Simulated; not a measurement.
# SiH+ (triplet): RPA-PBE over a scan of the distance Si1–H2, cc-pVQZ

Aim: run SiH+ (triplet) with these functionals over a scan of the distance Si1–H2, and hold them against the top wave-function level at the same points.

Program: an electronic-structure code, Gaussian basis. Level of theory: cc-pVQZ, all electrons in the functionals, frozen cores in the correlation of double hybrids and RPA. These are calculated values, not measurements.

To be run: RPA-PBE, at 1.267 Å; 1.418 Å; 1.547 Å; 1.696 Å; 1.869 Å; 2.108 Å; 2.435 Å; 2.849 Å; 3.364 Å; 4.237 Å; 5.347 Å.

17 further runs of the same task are left out: 2 for a known fault of the program, 12 that didn't finish, 3 set aside as unsound or not needed.

**1. What is computed**

The geometry derives from a PBE0/def2-TZVP stationary point (not a proven minimum). One bond is set to the value named and the two fragments are kept rigid.

2 atoms, charge 1, spin multiplicity 3.

Atoms are counted from 1 here; the program's logs count them from 0.

Bond lengths: Si1–H2 1.547 Å.

No dispersion term is added.

The geometry shown and the zero of energy belong to the point 1.547 Å. The yardstick, FCI, and other wave-function levels (R restricted, U unrestricted, valence and pair active spaces) come from earlier runs.

**2. RPA-PBE, 1.267 Å**

in.yaml

```yaml
crystal:
  periodic: [false, false, false]
  atoms:
    - {symbol: Si, position_ang: [0.000000, 0.000000, 0.000000]}
    - {symbol: H, position_ang: [0.000000, 0.000000, 1.267000]}
basis:
  gaussian: {orbitals: cc-pVQZ}
total_charge: 1
magnetization: {spin_polarized: true, initial_magnetization: 2}
hamiltonian: {xc: {name: PBE}}
correlation: {method: rpa, electrons: outside_noble_gas}
```

Launch:

```
$ dft run in.yaml --threads 1 --pin off --events-out ev --progress --plain --max-ram 2393MiB
```

Log:

```text
Functional definition: PBE
  name "PBE"
  cite "Perdew, Burke & Ernzerhof, Phys. Rev. Lett. 77, 3865 (1996) doi:10.1103/PhysRevLett.77.3865"
  parent pbe
  parameter kappa = 0.804
  parameter beta = 0.06672455060314922
  exchange = pbe_x(kappa = kappa, mu = beta*pi^2/3)
  correlation = pbe_c(beta = beta)
527 factors; integrals over basis functions are off by at most 7.3e-4 eV
mean field evaluation 1: about -7874.6692 eV, gradient 1.4e1 eV
mean field evaluation 2: about -7874.6610 eV, gradient 1.4e1 eV
mean field evaluation 4: about -7876.1752 eV, gradient 2.1e0 eV
mean field evaluation 8: about -7876.2076 eV, gradient 5.8e-2 eV
mean field evaluation 16: about -7876.2076 eV, gradient 3.0e-6 eV
mean field -7876.20759493 eV, -289.4452904285 hartree, gradient 3.0e-6 eV, S^2 2.001555; 2 other end points of the search recorded, 0 dependent functions left out
5 core orbitals not correlated: weight in the atoms' cores, before any rotation towards them, 1.000 or more for the frozen orbitals, at most 0.000 for the correlated occupied ones
reference -7866.14259659 eV, -289.0754085616 hartree; 3, 1 occupied and 81, 83 virtual orbitals, 527 factors
Total energy: -7870.26246755 eV, -289.2268110270 hartree
```

Run time: 2.2 s. Hardware: 1 thread of Intel Xeon Platinum 8259CL at 2.50GHz, shared host.

From the report: ⟨S²⟩ of the determinant 2.002 (pure triplet: 2.00).

**3. RPA-PBE, 1.418 Å**

in.yaml: that of step 2 with these lines changed.

```diff
@@ -4,3 +4,3 @@
     - {symbol: Si, position_ang: [0.000000, 0.000000, 0.000000]}
-    - {symbol: H, position_ang: [0.000000, 0.000000, 1.267000]}
+    - {symbol: H, position_ang: [0.000000, 0.000000, 1.418000]}
 basis:
```

The command is unchanged.

Log:

```text
Functional definition: PBE
  name "PBE"
  cite "Perdew, Burke & Ernzerhof, Phys. Rev. Lett. 77, 3865 (1996) doi:10.1103/PhysRevLett.77.3865"
  parent pbe
  parameter kappa = 0.804
  parameter beta = 0.06672455060314922
  exchange = pbe_x(kappa = kappa, mu = beta*pi^2/3)
  correlation = pbe_c(beta = beta)
527 factors; integrals over basis functions are off by at most 1.2e-3 eV
mean field evaluation 1: about -7875.7215 eV, gradient 1.2e1 eV
mean field evaluation 2: about -7875.7136 eV, gradient 1.2e1 eV
mean field evaluation 4: about -7876.8306 eV, gradient 2.0e0 eV
mean field evaluation 8: about -7876.8633 eV, gradient 5.7e-2 eV
mean field evaluation 16: about -7876.8633 eV, gradient 5.5e-6 eV
mean field evaluation 32: about -7876.8627 eV, gradient 3.1e-1 eV
mean field -7876.86332131 eV, -289.4693879284 hartree, gradient 5.5e-6 eV, S^2 2.002450; 2 other end points of the search recorded, 0 dependent functions left out
5 core orbitals not correlated: weight in the atoms' cores, before any rotation towards them, 1.000 or more for the frozen orbitals, at most 0.000 for the correlated occupied ones
reference -7866.70501471 eV, -289.0960770463 hartree; 3, 1 occupied and 81, 83 virtual orbitals, 527 factors
Total energy: -7870.88198369 eV, -289.2495778254 hartree
```

It took 2.5 s on 1 thread of Intel Xeon Platinum 8259CL at 2.50GHz, shared host.

From the report: ⟨S²⟩ of the determinant 2.002 (pure triplet: 2.00).

**4. RPA-PBE, 1.547 Å**

in.yaml: that of step 3 with these lines changed.

```diff
@@ -4,3 +4,3 @@
     - {symbol: Si, position_ang: [0.000000, 0.000000, 0.000000]}
-    - {symbol: H, position_ang: [0.000000, 0.000000, 1.418000]}
+    - {symbol: H, position_ang: [0.000000, 0.000000, 1.547200]}
 basis:
```

Same command.

Log:

```text
Functional definition: PBE
  name "PBE"
  cite "Perdew, Burke & Ernzerhof, Phys. Rev. Lett. 77, 3865 (1996) doi:10.1103/PhysRevLett.77.3865"
  parent pbe
  parameter kappa = 0.804
  parameter beta = 0.06672455060314922
  exchange = pbe_x(kappa = kappa, mu = beta*pi^2/3)
  correlation = pbe_c(beta = beta)
524 factors; integrals over basis functions are off by at most 1.3e-3 eV
mean field evaluation 1: about -7876.1565 eV, gradient 1.0e1 eV
mean field evaluation 2: about -7876.1488 eV, gradient 1.0e1 eV
mean field evaluation 4: about -7876.9700 eV, gradient 2.0e0 eV
mean field evaluation 8: about -7877.0046 eV, gradient 5.3e-2 eV
mean field evaluation 16: about -7877.0046 eV, gradient 1.1e-5 eV
mean field evaluation 32: about -7877.0208 eV, gradient 6.2e-1 eV
mean field -7877.00462705 eV, -289.4745808187 hartree, gradient 5.8e-7 eV, S^2 2.003859; 2 other end points of the search recorded, 0 dependent functions left out
5 core orbitals not correlated: weight in the atoms' cores, before any rotation towards them, 1.000 or more for the frozen orbitals, at most 0.000 for the correlated occupied ones
reference -7866.76301211 eV, -289.0982084116 hartree; 3, 1 occupied and 81, 83 virtual orbitals, 524 factors
Total energy: -7870.99261777 eV, -289.2536435527 hartree
```

It took 2.4 s on 1 thread of Intel Xeon Platinum 8259CL at 2.50GHz, shared host.

From the report: ⟨S²⟩ of the determinant 2.004 (pure triplet: 2.00).

**5. RPA-PBE, 1.696 Å**

in.yaml: that of step 4 with these lines changed.

```diff
@@ -4,3 +4,3 @@
     - {symbol: Si, position_ang: [0.000000, 0.000000, 0.000000]}
-    - {symbol: H, position_ang: [0.000000, 0.000000, 1.547200]}
+    - {symbol: H, position_ang: [0.000000, 0.000000, 1.696000]}
 basis:
```

Same command.

Log:

```text
Functional definition: PBE
  name "PBE"
  cite "Perdew, Burke & Ernzerhof, Phys. Rev. Lett. 77, 3865 (1996) doi:10.1103/PhysRevLett.77.3865"
  parent pbe
  parameter kappa = 0.804
  parameter beta = 0.06672455060314922
  exchange = pbe_x(kappa = kappa, mu = beta*pi^2/3)
  correlation = pbe_c(beta = beta)
525 factors; integrals over basis functions are off by at most 7.7e-4 eV
mean field evaluation 1: about -7876.3599 eV, gradient 8.1e0 eV
mean field evaluation 2: about -7876.3527 eV, gradient 8.1e0 eV
mean field evaluation 4: about -7876.9053 eV, gradient 2.0e0 eV
mean field evaluation 8: about -7876.9424 eV, gradient 4.9e-2 eV
mean field evaluation 16: about -7876.9425 eV, gradient 9.2e-6 eV
mean field evaluation 32: about -7876.9425 eV, gradient 9.2e-6 eV
mean field -7876.94248170 eV, -289.4722970193 hartree, gradient 9.2e-6 eV, S^2 2.006293; 2 other end points of the search recorded, 0 dependent functions left out
5 core orbitals not correlated: weight in the atoms' cores, before any rotation towards them, 1.000 or more for the frozen orbitals, at most 0.000 for the correlated occupied ones
reference -7866.62491342 eV, -289.0931333785 hartree; 3, 1 occupied and 81, 83 virtual orbitals, 525 factors
Total energy: -7870.89777515 eV, -289.2501581508 hartree
```

Wall time 2.2 s (1 thread of Intel Xeon Platinum 8259CL at 2.50GHz, shared host).

From the report: ⟨S²⟩ of the determinant 2.006 (pure triplet: 2.00).

From 1.547 Å: +9.2 kJ/mol.

**6. RPA-PBE, 1.869 Å**

in.yaml: that of step 5 with these lines changed.

```diff
@@ -4,3 +4,3 @@
     - {symbol: Si, position_ang: [0.000000, 0.000000, 0.000000]}
-    - {symbol: H, position_ang: [0.000000, 0.000000, 1.696000]}
+    - {symbol: H, position_ang: [0.000000, 0.000000, 1.869000]}
 basis:
```

Launched as before.

Log:

```text
Functional definition: PBE
  name "PBE"
  cite "Perdew, Burke & Ernzerhof, Phys. Rev. Lett. 77, 3865 (1996) doi:10.1103/PhysRevLett.77.3865"
  parent pbe
  parameter kappa = 0.804
  parameter beta = 0.06672455060314922
  exchange = pbe_x(kappa = kappa, mu = beta*pi^2/3)
  correlation = pbe_c(beta = beta)
521 factors; integrals over basis functions are off by at most 1.0e-3 eV
mean field evaluation 1: about -7876.3613 eV, gradient 6.7e0 eV
mean field evaluation 2: about -7876.3544 eV, gradient 6.7e0 eV
mean field evaluation 4: about -7876.7416 eV, gradient 1.5e0 eV
mean field evaluation 8: about -7876.7670 eV, gradient 8.7e-3 eV
mean field evaluation 16: about -7876.7670 eV, gradient 3.1e-6 eV
mean field evaluation 32: about -7876.4762 eV, gradient 5.8e0 eV
mean field -7876.76704953 eV, -289.4658500057 hartree, gradient 3.1e-6 eV, S^2 2.009090; 4 other end points of the search recorded, 0 dependent functions left out
5 core orbitals not correlated: weight in the atoms' cores, before any rotation towards them, 1.000 or more for the frozen orbitals, at most 0.000 for the correlated occupied ones
reference -7866.41376509 eV, -289.0853738203 hartree; 3, 1 occupied and 81, 83 virtual orbitals, 521 factors
Total energy: -7870.69179679 eV, -289.2425885855 hartree
```

Wall time 2.4 s (1 thread of Intel Xeon Platinum 8259CL at 2.50GHz, shared host).

From the report: ⟨S²⟩ of the determinant 2.009 (pure triplet: 2.00).

From 1.547 Å: +29.0 kJ/mol.

**7. RPA-PBE, 2.108 Å**

in.yaml: that of step 6 with these lines changed.

```diff
@@ -4,3 +4,3 @@
     - {symbol: Si, position_ang: [0.000000, 0.000000, 0.000000]}
-    - {symbol: H, position_ang: [0.000000, 0.000000, 1.869000]}
+    - {symbol: H, position_ang: [0.000000, 0.000000, 2.108000]}
 basis:
```

Same command.

Log:

```text
Functional definition: PBE
  name "PBE"
  cite "Perdew, Burke & Ernzerhof, Phys. Rev. Lett. 77, 3865 (1996) doi:10.1103/PhysRevLett.77.3865"
  parent pbe
  parameter kappa = 0.804
  parameter beta = 0.06672455060314922
  exchange = pbe_x(kappa = kappa, mu = beta*pi^2/3)
  correlation = pbe_c(beta = beta)
521 factors; integrals over basis functions are off by at most 7.4e-4 eV
mean field evaluation 1: about -7876.1652 eV, gradient 6.1e0 eV
mean field evaluation 2: about -7876.1579 eV, gradient 6.1e0 eV
mean field evaluation 4: about -7876.5350 eV, gradient 3.4e-1 eV
mean field evaluation 8: about -7876.5360 eV, gradient 6.0e-2 eV
mean field evaluation 16: about -7876.5361 eV, gradient 9.5e-6 eV
mean field evaluation 32: about -7876.5343 eV, gradient 4.4e-1 eV
mean field -7876.53605239 eV, -289.4573610174 hartree, gradient 9.5e-6 eV, S^2 2.009341; 2 other end points of the search recorded, 0 dependent functions left out
5 core orbitals not correlated: weight in the atoms' cores, before any rotation towards them, 1.000 or more for the frozen orbitals, at most 0.000 for the correlated occupied ones
reference -7866.21021553 eV, -289.0778935120 hartree; 3, 1 occupied and 81, 83 virtual orbitals, 521 factors
Total energy: -7870.44423083 eV, -289.2334907044 hartree
```

Wall time 2.2 s (1 thread of Intel Xeon Platinum 8259CL at 2.50GHz, shared host).

From the report: ⟨S²⟩ of the determinant 2.009 (pure triplet: 2.00).

From 1.547 Å: +52.9 kJ/mol.

[end of part 1 of 2]
